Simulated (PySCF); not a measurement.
# HCN (hydrogen cyanide): PBE0/STO-6G

Aim: the vertical ionisation energy of HCN (hydrogen cyanide) at PBE0/STO-6G, from 2 runs. 

The calculation is run with PySCF 2.14.0.

20 further runs of the same task are left out: 10 that didn't finish, 10 set aside as unsound or not needed.

**Measured values to compare with.**

NIST CCCBDB quotes, for the gas: vertical ionisation energy 13.61 eV.

The results are compared with them further down.

## 1. The structure to begin with

The species is HCN (3 atoms), meant as a singlet with charge 0. As SMILES, `C#N`. The coordinates come from a PBE0-D4/def2-TZVP relaxation.

Bond lengths: C1–N2 1.146 Å, C1–H3 1.069 Å. Angles: N2–C1–H3 180.0°.

## 2. The energy at PBE0/STO-6G

calc.py reads:

```python
from pyscf import gto, dft

mol = gto.Mole()
mol.atom = 'C -0.005600 -0.024400 -0.005600; N 0.252000 1.061000 0.255200; H -0.246400 -1.036600 -0.249500'
mol.charge = 0
mol.max_memory = 1860
mol.verbose = 4
mol.basis = 'sto-6g'
mol.build()

myscf = dft.RKS(mol)
myscf.xc = 'pbe0'
myscf.grids.level = 5
myscf.conv_tol = 1e-10
myscf.kernel()
if not myscf.converged:
    myscf = myscf.newton().run(myscf.mo_coeff, myscf.mo_occ)

etot = myscf.e_tot
print('E(%s) = %.9f' % ('PBE0', etot))
```

On the command line:

```console
$ OMP_NUM_THREADS=1 python calc.py
```

The program printed:

```text
PySCF version 2.14.0

[INPUT] num. atoms = 3
[INPUT] num. electrons = 14
[INPUT] charge = 0
[INPUT] spin (= nelec alpha-beta = 2S) = 0
[INPUT] symmetry False subgroup None
[INPUT] Mole.unit = angstrom
[INPUT] Symbol           X                Y                Z      unit          X                Y                Z       unit  Magmom
[INPUT]  1 C     -0.005600000000  -0.024400000000  -0.005600000000 AA   -0.010582466298  -0.046109317439  -0.010582466298 Bohr   0.0
[INPUT]  2 N      0.252000000000   1.061000000000   0.255200000000 AA    0.476210983390   2.004999418164   0.482258106989 Bohr   0.0
[INPUT]  3 H     -0.246400000000  -1.036600000000  -0.249500000000 AA   -0.465628517093  -1.958890100724  -0.471486668079 Bohr   0.0

nuclear repulsion = 24.0441685854016
number of shells = 7
number of NR pGTOs = 66
number of NR cGTOs = 11
basis = sto-6g
ecp = {}

******** <class 'pyscf.dft.rks.RKS'> ********
method = RKS
initial guess = minao
damping factor = 0
level_shift factor = 0
DIIS = <class 'pyscf.scf.diis.CDIIS'>
diis_start_cycle = 1
diis_space = 8
diis_damp = 0
SCF conv_tol = 1e-10
SCF conv_tol_grad = None
SCF max_cycles = 50
direct_scf = True
direct_scf_tol = 1e-13
XC library pyscf.dft.libxc version 7.0.0
    S. Lehtola, C. Steigemann, M. J.T. Oliveira, and M. A.L. Marques.,  SoftwareX 7, 1–5 (2018)
XC functionals = pbe0
radial grids:
    Treutler-Ahlrichs [JCP 102, 346 (1995); DOI:10.1063/1.469408] (M4) radial grids

becke partition: Becke, JCP 88, 2547 (1988); DOI:10.1063/1.454033
pruning grids: <function nwchem_prune>
grids dens level: 5
symmetrized grids: False
atomic radii adjust function: <function treutler_atomic_radii_adjust>
small_rho_cutoff = 0
Set gradient conv threshold to 1e-05
Initial guess from minao.
tot grids = 108632
init E= -93.2149316485803
  HOMO = -0.340083485951135  LUMO = 0.0706510797386951  gap/eV = 11.17666
cycle= 1 E= -92.9370468140674  delta_E= 0.278  |g|= 0.492  |ddm|= 2.52
  HOMO = -0.189344839117087  LUMO = 0.175699225695515  gap/eV = 9.93335
cycle= 2 E= -92.6743972112137  delta_E= 0.263  |g|= 1.09  |ddm|= 1.53
  HOMO = -0.313123987130696  LUMO = 0.135580983290175  gap/eV = 12.20988
cycle= 3 E= -93.0073026045535  delta_E= -0.333  |g|= 0.0122  |ddm|= 1.08
  HOMO = -0.322279594120991  LUMO = 0.128782197148389  gap/eV = 12.27402
cycle= 4 E= -93.0073672167743  delta_E= -6.46e-05  |g|= 0.00254  |ddm|= 0.0286
  HOMO = -0.321303622289246  LUMO = 0.130119896051564  gap/eV = 12.28386
cycle= 5 E= -93.0073693831274  delta_E= -2.17e-06  |g|= 0.000892  |ddm|= 0.00454
  HOMO = -0.321347972519893  LUMO = 0.130089645743533  gap/eV = 12.28424
cycle= 6 E= -93.0073695749362  delta_E= -1.92e-07  |g|= 0.00015  |ddm|= 0.000757
  HOMO = -0.321357960274469  LUMO = 0.130089401523094  gap/eV = 12.28451
cycle= 7 E= -93.0073695804997  delta_E= -5.56e-09  |g|= 2.98e-06  |ddm|= 0.000138
  HOMO = -0.321358323026536  LUMO = 0.130089374114995  gap/eV = 12.28452
cycle= 8 E= -93.0073695805021  delta_E= -2.4e-12  |g|= 6.6e-08  |ddm|= 2.7e-06
  HOMO = -0.321358298922418  LUMO = 0.13008937629906  gap/eV = 12.28452
Extra cycle  E= -93.0073695805021  delta_E= -1.42e-14  |g|= 1.5e-07  |ddm|= 1.93e-07
converged SCF energy = -93.0073695805021
E(PBE0) = -93.007369581
```

Run time: 1.6 s. Hardware: 1 thread of Arm Neoverse V1, shared host; peak memory 0.15 GiB.

## 3. The doublet cation

geometry.xyz reads:

```xyz
3
CHN
C     -0.005600    -0.024400    -0.005600
N      0.252000     1.061000     0.255200
H     -0.246400    -1.036600    -0.249500
```

run.py reads:

```python
from pyscf import gto, dft

system = gto.M(
    atom='geometry.xyz',
    spin=1,
    max_memory=1860,
    charge=1,
    verbose=3,
    basis='sto-6g',
)

mf = dft.UKS(system)
mf.xc = 'pbe0'
mf.grids.level = 5
mf.conv_tol = 1e-10
mf.kernel()
if not mf.converged:
    mf = mf.newton().run(mf.mo_coeff, mf.mo_occ)

e_tot = mf.e_tot
print('Final energy', e_tot)
```

On the command line:

```console
$ OMP_NUM_THREADS=1 python run.py
```

The program printed:

```text
converged SCF energy = -92.5082088817532  <S^2> = 0.75080469  2S+1 = 2.0008045
Final energy -92.50820888175318
```

Run time: 2.7 s. Hardware: 1 thread of Arm Neoverse V1, shared host; peak memory 0.16 GiB.

## 4. Results

Level: PBE0/STO-6G.

```
                                          quantity         value
                         singlet HCN: total energy  -93.00737 Eh
                        singlet HCN: dipole moment        2.35 D
                          singlet HCN: HOMO energy      -8.74 eV
                          singlet HCN: LUMO energy       3.54 eV
                        singlet HCN: HOMO–LUMO gap      12.28 eV
                      doublet cation: total energy  -92.50821 Eh
doublet cation: HOMO energy (highest over α and β)     -20.73 eV
 doublet cation: LUMO energy (lowest over α and β)     -17.95 eV
                              doublet cation: ⟨S²⟩         0.751
vertical ionisation energy (to the doublet cation)     13.583 eV
```

In words: The vertical ionisation energy comes to 13.58 eV (313 kcal/mol). The negative HOMO energy of the first species, 8.74 eV, lies 4.84 eV below that difference. The measured vertical value is 13.61 eV (NIST CCCBDB): this level is 0.03 eV (0.2 %) too low. In a minimal basis such a difference can be off by several eV, whatever the method. Mulliken charges (singlet HCN) run from -0.17 on N2 to +0.16 on H3.
